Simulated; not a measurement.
**LiMgH (singlet): PBE0, B3LYP, r2SCANh over a scan of the distance Li1–Mg2, cc-pVTZ**

How well do these functionals follow the top wave-function level for LiMgH (singlet) over a scan of the distance Li1–Mg2?

Method: cc-pVTZ, all electrons in the functionals; program: unnamed code, Gaussian basis.

Plan: PBE0, B3LYP, r2SCANh, at 2.273 Å; 2.561 Å; 2.790 Å; 3.073 Å; 3.489 Å; 3.783 Å; 4.361 Å; 5.118 Å; 6.039 Å; 7.602 Å; 9.610 Å.

39 further runs of the same task are left out: 22 for a known fault of the program, 9 that didn't finish, 8 set aside as unsound or not needed. Runs told in other sessions of the task aren't counted.

## 1. The geometry

The geometry derives from a PBE0/def2-TZVP stationary point (not a proven minimum). One bond is set to the value named and the two fragments are kept rigid.

3 atoms, charge 0, spin multiplicity 1.

Atoms are counted from 1 here; the program's logs count them from 0.

Bond lengths: Mg2–H3 1.746 Å.

No dispersion term is added. B3LYP takes the VWN-RPA correlation.

The geometry shown and the zero of energy belong to the point 2.790 Å. The yardstick, FCI, and other wave-function levels (R restricted, U unrestricted, valence and pair active spaces) come from earlier runs.

## 2. PBE0, 2.273 Å

in.yaml

```yaml
crystal:
  periodic: [false, false, false]
  atoms:
    - {symbol: Li, position_ang: [0.000000, 0.000000, 2.097433]}
    - {symbol: Mg, position_ang: [0.000000, 0.000000, -0.175567]}
    - {symbol: H, position_ang: [0.000000, 0.000000, -1.921867]}
basis:
  gaussian: {orbitals: cc-pVTZ}
magnetization: {spin_polarized: true, initial_magnetization: 0}
hamiltonian: {xc: {name: PBE0}}
output: {forces: true, orbitals: {seedname: orbitals}}
```

Run with:

```sh
$ dft run in.yaml --threads 1 --pin off --events-out ev --progress --plain --max-ram 2393MiB
```

Standard output, cut to the lines that bear on the results:

```text
Functional definition: PBE0
  name "PBE0"
  cite "Adamo & Barone, J. Chem. Phys. 110, 6158 (1999) doi:10.1063/1.478522"
  cite "Perdew, Burke & Ernzerhof, Phys. Rev. Lett. 77, 3865 (1996) doi:10.1103/PhysRevLett.77.3865"
  parent pbe
[...]
476 factors; their error is unknown
[...]
mean field -5660.49979154 eV, -208.0195305144 hartree, gradient 3.0e-5 eV, S^2 0.000000; 1 other end points of the search recorded, 0 dependent functions left out
[...]
reference -5660.49982694 eV, -208.0195318156 hartree; 8, 8 occupied and 70, 70 virtual orbitals, 476 factors
Total energy: -5660.49982694 eV, -208.0195318156 hartree
Atom 0 at     0.000000     0.000000     2.097433 Å, force    -0.000000     0.000000     2.181590 eV/Å
Atom 1 at     0.000000     0.000000    -0.175567 Å, force     0.000000    -0.000000    -2.092586 eV/Å
Atom 2 at     0.000000     0.000000    -1.921867 Å, force    -0.000000     0.000000    -0.089004 eV/Å
Dipole moment:    -0.000000    -0.000000     1.174153 e Å
```

Wall time 2.8 s (1 thread of Arm Neoverse V2, shared host).

From the report: ⟨S²⟩ of the determinant 0.000 (pure singlet: 0.00).

## 3. PBE0, 2.561 Å

in.yaml

```yaml
crystal:
  periodic: [false, false, false]
  atoms:
    - {symbol: Li, position_ang: [0.000000, 0.000000, -2.289433]}
    - {symbol: Mg, position_ang: [0.000000, 0.000000, 0.271567]}
    - {symbol: H, position_ang: [0.000000, 0.000000, 2.017867]}
basis:
  gaussian: {orbitals: cc-pVTZ}
magnetization: {spin_polarized: true, initial_magnetization: 0}
hamiltonian: {xc: {name: PBE0}}
output: {orbitals: {seedname: orbitals}}
```

The command is unchanged.

Standard output, cut to the lines that bear on the results:

```text
Functional definition: PBE0
  name "PBE0"
  cite "Adamo & Barone, J. Chem. Phys. 110, 6158 (1999) doi:10.1063/1.478522"
  cite "Perdew, Burke & Ernzerhof, Phys. Rev. Lett. 77, 3865 (1996) doi:10.1103/PhysRevLett.77.3865"
  parent pbe
[...]
476 factors; their error is unknown
[...]
mean field -5660.89061221 eV, -208.0338929092 hartree, gradient 3.3e-5 eV, S^2 0.000000; 2 other end points of the search recorded, 0 dependent functions left out
reference -5660.89064790 eV, -208.0338942207 hartree; 8, 8 occupied and 70, 70 virtual orbitals, 476 factors
Total energy: -5660.89064790 eV, -208.0338942207 hartree
```

Run time: 2 s. Hardware: 1 thread of Arm Neoverse V2, shared host.

From the report: ⟨S²⟩ of the determinant 0.000 (pure singlet: 0.00).

## 4. PBE0, 2.790 Å

in.yaml

```yaml
crystal:
  periodic: [false, false, false]
  atoms:
    - {symbol: Li, position_ang: [0.000000, 0.000000, 2.442033]}
    - {symbol: Mg, position_ang: [0.000000, 0.000000, -0.347867]}
    - {symbol: H, position_ang: [0.000000, 0.000000, -2.094167]}
basis:
  gaussian: {orbitals: cc-pVTZ}
magnetization: {spin_polarized: true, initial_magnetization: 0}
hamiltonian: {xc: {name: PBE0}}
output: {forces: true, orbitals: {seedname: orbitals}}
```

The command is unchanged.

Standard output, cut to the lines that bear on the results:

```text
Functional definition: PBE0
  name "PBE0"
  cite "Adamo & Barone, J. Chem. Phys. 110, 6158 (1999) doi:10.1063/1.478522"
  cite "Perdew, Burke & Ernzerhof, Phys. Rev. Lett. 77, 3865 (1996) doi:10.1103/PhysRevLett.77.3865"
  parent pbe
[...]
476 factors; their error is unknown
[...]
mean field -5660.96040652 eV, -208.0364578027 hartree, gradient 2.1e-5 eV, S^2 0.000000; 2 other end points of the search recorded, 0 dependent functions left out
[...]
reference -5660.96044224 eV, -208.0364591154 hartree; 8, 8 occupied and 70, 70 virtual orbitals, 476 factors
Total energy: -5660.96044224 eV, -208.0364591154 hartree
Atom 0 at     0.000000     0.000000     2.442033 Å, force     0.000000     0.000000    -0.010483 eV/Å
Atom 1 at     0.000000     0.000000    -0.347867 Å, force    -0.000000    -0.000000     0.023970 eV/Å
Atom 2 at     0.000000     0.000000    -2.094167 Å, force     0.000000     0.000000    -0.013487 eV/Å
Dipole moment:    -0.000000     0.000000     1.214061 e Å
```

Wall time 2.5 s (1 thread of Arm Neoverse V2, shared host).

From the report: ⟨S²⟩ of the determinant 0.000 (pure singlet: 0.00).

## 5. PBE0, 3.073 Å

in.yaml

```yaml
crystal:
  periodic: [false, false, false]
  atoms:
    - {symbol: Li, position_ang: [0.000000, 0.000000, 2.630767]}
    - {symbol: Mg, position_ang: [0.000000, 0.000000, -0.442233]}
    - {symbol: H, position_ang: [0.000000, 0.000000, -2.188533]}
basis:
  gaussian: {orbitals: cc-pVTZ}
hamiltonian: {xc: {name: PBE0}}
output: {forces: true, orbitals: {seedname: orbitals}}
```

Launched as before.

Standard output, cut to the lines that bear on the results:

```text
Functional definition: PBE0
  name "PBE0"
  cite "Adamo & Barone, J. Chem. Phys. 110, 6158 (1999) doi:10.1063/1.478522"
  cite "Perdew, Burke & Ernzerhof, Phys. Rev. Lett. 77, 3865 (1996) doi:10.1103/PhysRevLett.77.3865"
  parent pbe
[...]
476 factors; their error is unknown
[...]
mean field -5660.88251359 eV, -208.0335952906 hartree, gradient 2.6e-5 eV, S^2 0.000000; 0 other end points of the search recorded, 0 dependent functions left out
[...]
reference -5660.88254931 eV, -208.0335966033 hartree; 8, 8 occupied and 70, 70 virtual orbitals, 476 factors
Total energy: -5660.88254931 eV, -208.0335966033 hartree
Atom 0 at     0.000000     0.000000     2.630767 Å, force     0.000000     0.000000    -0.486049 eV/Å
Atom 1 at     0.000000     0.000000    -0.442233 Å, force    -0.000000    -0.000000     0.472645 eV/Å
Atom 2 at     0.000000     0.000000    -2.188533 Å, force     0.000000     0.000000     0.013405 eV/Å
Dipole moment:     0.000000    -0.000000     1.224979 e Å
```

It took 1.2 s on 1 thread of Arm Neoverse V2, shared host.

From 2.790 Å: +0.078 eV.

## 6. PBE0, 3.489 Å

in.yaml

```yaml
crystal:
  periodic: [false, false, false]
  atoms:
    - {symbol: Li, position_ang: [0.000000, 0.000000, 2.908100]}
    - {symbol: Mg, position_ang: [0.000000, 0.000000, -0.580900]}
    - {symbol: H, position_ang: [0.000000, 0.000000, -2.327200]}
basis:
  gaussian: {orbitals: cc-pVTZ}
magnetization: {spin_polarized: true, initial_magnetization: 0}
hamiltonian: {xc: {name: PBE0}}
output: {orbitals: {seedname: orbitals}}
```

Same command.

Standard output, cut to the lines that bear on the results:

```text
Functional definition: PBE0
  name "PBE0"
  cite "Adamo & Barone, J. Chem. Phys. 110, 6158 (1999) doi:10.1063/1.478522"
  cite "Perdew, Burke & Ernzerhof, Phys. Rev. Lett. 77, 3865 (1996) doi:10.1103/PhysRevLett.77.3865"
  parent pbe
[...]
476 factors; their error is unknown
[...]
mean field -5660.60976740 eV, -208.0235720529 hartree, gradient 1.7e-5 eV, S^2 0.000000; 2 other end points of the search recorded, 0 dependent functions left out
reference -5660.60980322 eV, -208.0235733693 hartree; 8, 8 occupied and 70, 70 virtual orbitals, 476 factors
Total energy: -5660.60980322 eV, -208.0235733693 hartree
```

It took 3.7 s on 1 thread of Arm Neoverse V2, shared host.

From the report: ⟨S²⟩ of the determinant 0.000 (pure singlet: 0.00).

From 2.790 Å: +0.351 eV.

Orbitals, density, ELF and potential are computed afterwards from the orbital file.

Frontier orbitals at PBE0/cc-pVTZ (alpha spin), with the share of their density that lies nearest to each atom:

| orbital | energy (eV) | lies on |
| --- | --- | --- |
| HOMO | -4.27 | Mg2 45 %; Li1 43 %; H3 12 % |
| LUMO | -1.76 | Li1 78 %; Mg2 18 % |

ELF in a plane through or near 3 of the atoms.

Ten even steps from ' ' (0.00) to '@' (1.00):
```
                          ..::==++++====::..            
                        ..--++##%%%%%%##**==::          
            ..--::..    ::**##@@@@@@@@@@@@##++::        
          ..**####++::..--##%%@@@@@@@@@@@@@@##==..      
          --##@@%%##--..::##@@@@@@@@@@@@@@%%##++::      
        ..##@@@@@@@@++....==%%@@@@@@@@@@++----++--..    
        ==@@@@@@@@@@++    ..==@@@@@@@@**      ::==::    
        ##@@@@@@@@@@--  --  ..@@@@@@%%::  ..    ----    
      ..%%@@@@@@@@@@::==%%++  ##@@@@**  ##@@--  ..--    
      ..@@@@@@@@@@@@..****##..**@@@@==  @@@@++  ..::    
      ..@@@@@@@@@@@@..**++##..++@@@@==  @@@@**  ..::    
      ..%%@@@@@@@@@@::==%%++  ##@@@@**  ##@@--  ..--    
        ##@@@@@@@@@@--..--....@@@@@@%%::  ::    ----    
        ==@@@@@@@@@@++    ..==@@@@@@@@**      ::==::    
        ..##@@@@@@@@++....==%%@@@@@@@@@@**--==++--..    
          --%%@@%%##--..::##@@@@@@@@@@@@@@%%##++::      
          ..++##**++::..::##%%@@@@@@@@@@@@%%##==..      
            ..--::..    ::**##@@@@@@@@@@@@##++::        
                        ..--++##%%%%%%##**==::          
                          ..::==++++====::..            
```
The map spans 11.0 Å across and 5.2 Å up, centred on the molecule. Atoms in the plane (x, y in Å): Li1 (2.9, 0.0), Mg2 (-0.6, 0.0), H3 (-2.3, 0.0).

On the surface of density 0.002 e/bohr³ the electrostatic potential runs from -1.66 to 7.79 V.

## 7. PBE0, 3.783 Å

in.yaml

```yaml
crystal:
  periodic: [false, false, false]
  atoms:
    - {symbol: Li, position_ang: [0.000000, 0.000000, 3.104100]}
    - {symbol: Mg, position_ang: [0.000000, 0.000000, -0.678900]}
    - {symbol: H, position_ang: [0.000000, 0.000000, -2.425200]}
basis:
  gaussian: {orbitals: cc-pVTZ}
magnetization: {spin_polarized: true, initial_magnetization: 0}
hamiltonian: {xc: {name: PBE0}}
output: {orbitals: {seedname: orbitals}}
```

The command is unchanged.

Standard output, cut to the lines that bear on the results:

```text
Functional definition: PBE0
  name "PBE0"
  cite "Adamo & Barone, J. Chem. Phys. 110, 6158 (1999) doi:10.1063/1.478522"
  cite "Perdew, Burke & Ernzerhof, Phys. Rev. Lett. 77, 3865 (1996) doi:10.1103/PhysRevLett.77.3865"
  parent pbe
[...]
476 factors; their error is unknown
[...]
mean field -5660.37647092 eV, -208.0149985654 hartree, gradient 1.5e-6 eV, S^2 0.000000; 2 other end points of the search recorded, 0 dependent functions left out
reference -5660.37650678 eV, -208.0149998832 hartree; 8, 8 occupied and 70, 70 virtual orbitals, 476 factors
Total energy: -5660.37650678 eV, -208.0149998832 hartree
```

Run time: 3.8 s. Hardware: 1 thread of Arm Neoverse V2, shared host.

From the report: ⟨S²⟩ of the determinant 0.000 (pure singlet: 0.00).

From 2.790 Å: +0.584 eV.

## 8. PBE0, 4.361 Å

in.yaml

```yaml
crystal:
  periodic: [false, false, false]
  atoms:
    - {symbol: Li, position_ang: [0.000000, 0.000000, 3.489433]}
    - {symbol: Mg, position_ang: [0.000000, 0.000000, -0.871567]}
    - {symbol: H, position_ang: [0.000000, 0.000000, -2.617867]}
basis:
  gaussian: {orbitals: cc-pVTZ}
magnetization: {spin_polarized: true, initial_magnetization: 0}
hamiltonian: {xc: {name: PBE0}}
output: {orbitals: {seedname: orbitals}}
```

The command is unchanged.

Standard output, cut to the lines that bear on the results:

```text
Functional definition: PBE0
  name "PBE0"
  cite "Adamo & Barone, J. Chem. Phys. 110, 6158 (1999) doi:10.1063/1.478522"
  cite "Perdew, Burke & Ernzerhof, Phys. Rev. Lett. 77, 3865 (1996) doi:10.1103/PhysRevLett.77.3865"
  parent pbe
[...]
476 factors; their error is unknown
[...]
mean field -5659.98842445 eV, -208.0007381206 hartree, gradient 1.8e-5 eV, S^2 0.447398; 5 other end points of the search recorded, 0 dependent functions left out
reference -5659.98846271 eV, -208.0007395265 hartree; 8, 8 occupied and 70, 70 virtual orbitals, 476 factors
Total energy: -5659.98846271 eV, -208.0007395265 hartree
```

Wall time 4.7 s (1 thread of Arm Neoverse V2, shared host).

From the report: ⟨S²⟩ of the determinant 0.447 (pure singlet: 0.00).

From 2.790 Å: +0.972 eV.

## 9. PBE0, 5.118 Å

in.yaml

```yaml
crystal:
  periodic: [false, false, false]
  atoms:
    - {symbol: Li, position_ang: [0.000000, 0.000000, 3.994100]}
    - {symbol: Mg, position_ang: [0.000000, 0.000000, -1.123900]}
    - {symbol: H, position_ang: [0.000000, 0.000000, -2.870200]}
basis:
  gaussian: {orbitals: cc-pVTZ}
magnetization: {spin_polarized: true, initial_magnetization: 0}
hamiltonian: {xc: {name: PBE0}}
output: {orbitals: {seedname: orbitals}}
```

Same command.

Standard output, cut to the lines that bear on the results:

```text
Functional definition: PBE0
  name "PBE0"
  cite "Adamo & Barone, J. Chem. Phys. 110, 6158 (1999) doi:10.1063/1.478522"
  cite "Perdew, Burke & Ernzerhof, Phys. Rev. Lett. 77, 3865 (1996) doi:10.1103/PhysRevLett.77.3865"
  parent pbe
[...]
476 factors; their error is unknown
[...]
mean field -5659.72828545 eV, -207.9911781886 hartree, gradient 1.2e-5 eV, S^2 0.811652; 4 other end points of the search recorded, 0 dependent functions left out
reference -5659.72832582 eV, -207.9911796722 hartree; 8, 8 occupied and 70, 70 virtual orbitals, 476 factors
Total energy: -5659.72832582 eV, -207.9911796722 hartree
```

It took 4.2 s on 1 thread of Arm Neoverse V2, shared host.

From the report: ⟨S²⟩ of the determinant 0.812 (pure singlet: 0.00). The determinant of PBE0 (⟨S²⟩ 0.81) is far from a pure spin state, so its energy mixes those of several spin states; that is harmless only where they are near-degenerate.

From 2.790 Å: +1.232 eV.

## 10. PBE0, 6.039 Å

in.yaml

```yaml
crystal:
  periodic: [false, false, false]
  atoms:
    - {symbol: Li, position_ang: [0.000000, 0.000000, 4.608100]}
    - {symbol: Mg, position_ang: [0.000000, 0.000000, -1.430900]}
    - {symbol: H, position_ang: [0.000000, 0.000000, -3.177200]}
basis:
  gaussian: {orbitals: cc-pVTZ}
magnetization: {spin_polarized: true, initial_magnetization: 0}
hamiltonian: {xc: {name: PBE0}}
output: {orbitals: {seedname: orbitals}}
```

The command is unchanged.

Standard output, cut to the lines that bear on the results:

```text
Functional definition: PBE0
  name "PBE0"
  cite "Adamo & Barone, J. Chem. Phys. 110, 6158 (1999) doi:10.1063/1.478522"
  cite "Perdew, Burke & Ernzerhof, Phys. Rev. Lett. 77, 3865 (1996) doi:10.1103/PhysRevLett.77.3865"
  parent pbe
[...]
476 factors; their error is unknown
[...]
mean field -5659.62291844 eV, -207.9873060225 hartree, gradient 1.2e-5 eV, S^2 0.965195; 1 other end points of the search recorded, 0 dependent functions left out
reference -5659.62296125 eV, -207.9873075956 hartree; 8, 8 occupied and 70, 70 virtual orbitals, 476 factors
Total energy: -5659.62296125 eV, -207.9873075956 hartree
```

Wall time 2.9 s (1 thread of Arm Neoverse V2, shared host).

From the report: ⟨S²⟩ of the determinant 0.965 (pure singlet: 0.00). The determinant of PBE0 (⟨S²⟩ 0.97) is far from a pure spin state, so its energy mixes those of several spin states; that is harmless only where they are near-degenerate.

From 2.790 Å: +1.337 eV.

The fields below are evaluated on a grid from the run's orbitals.

Frontier orbitals at PBE0/cc-pVTZ (alpha spin), with the share of their density that lies nearest to each atom:

| orbital | energy (eV) | lies on |
| --- | --- | --- |
| HOMO | -3.88 | Li1 97 % |
| LUMO | -2.15 | Mg2 77 %; H3 16 %; Li1 7 % |

ELF in a plane through or near 3 of the atoms.

Ten even steps from '0' (0.00) to '9' (1.00):
```
0000000000001100000013431000
0000000000014420000146775100
0000000221137761000379998410
0000004762148983001699999730
0000006874248994001799999840
0000039996127996002898569971
0000069997003997003992018982
0000189996130898103970004993
0000299995581798104940951993
0000399995763698104932980994
0000399995753698104932980994
0000299995581798104940961993
0000189996130898103970104993
0000069997003997003993018982
0000039996127996002898679971
0000006884248994001799999840
0000004662148983001699999730
0000000221137751000379998410
0000000000014420000147775100
0000000000001100000013431000
```
The map spans 14.4 Å across and 5.2 Å up, centred on the molecule. Atoms in the plane (x, y in Å): Li1 (4.6, 0.0), Mg2 (-1.4, 0.0), H3 (-3.2, 0.0).

On the surface of density 0.002 e/bohr³ the electrostatic potential runs from -1.14 to 2.24 V.

The spin density lies nearest to Li1 48 %; Mg2 42 % (beta excess); H3 10 % (beta excess).

## 11. PBE0, 7.602 Å

in.yaml

```yaml
crystal:
  periodic: [false, false, false]
  atoms:
    - {symbol: Li, position_ang: [0.000000, 0.000000, 5.650100]}
    - {symbol: Mg, position_ang: [0.000000, 0.000000, -1.951900]}
    - {symbol: H, position_ang: [0.000000, 0.000000, -3.698200]}
basis:
  gaussian: {orbitals: cc-pVTZ}
magnetization: {spin_polarized: true, initial_magnetization: 0}
hamiltonian: {xc: {name: PBE0}}
output: {orbitals: {seedname: orbitals}}
```

Launched as before.

Standard output, cut to the lines that bear on the results:

```text
Functional definition: PBE0
  name "PBE0"
  cite "Adamo & Barone, J. Chem. Phys. 110, 6158 (1999) doi:10.1063/1.478522"
  cite "Perdew, Burke & Ernzerhof, Phys. Rev. Lett. 77, 3865 (1996) doi:10.1103/PhysRevLett.77.3865"
  parent pbe
[...]
476 factors; their error is unknown
[...]
mean field -5659.59633719 eV, -207.9863291796 hartree, gradient 3.8e-5 eV, S^2 1.002602; 2 other end points of the search recorded, 0 dependent functions left out
reference -5659.59638322 eV, -207.9863308712 hartree; 8, 8 occupied and 70, 70 virtual orbitals, 476 factors
Total energy: -5659.59638322 eV, -207.9863308712 hartree
```

Wall time 3.7 s (1 thread of Arm Neoverse V2, shared host).

From the report: ⟨S²⟩ of the determinant 1.003 (pure singlet: 0.00). The determinant of PBE0 (⟨S²⟩ 1.00) is far from a pure spin state, so its energy mixes those of several spin states; that is harmless only where they are near-degenerate.

From 2.790 Å: +1.364 eV.

(Continued in part 2 of 3.)
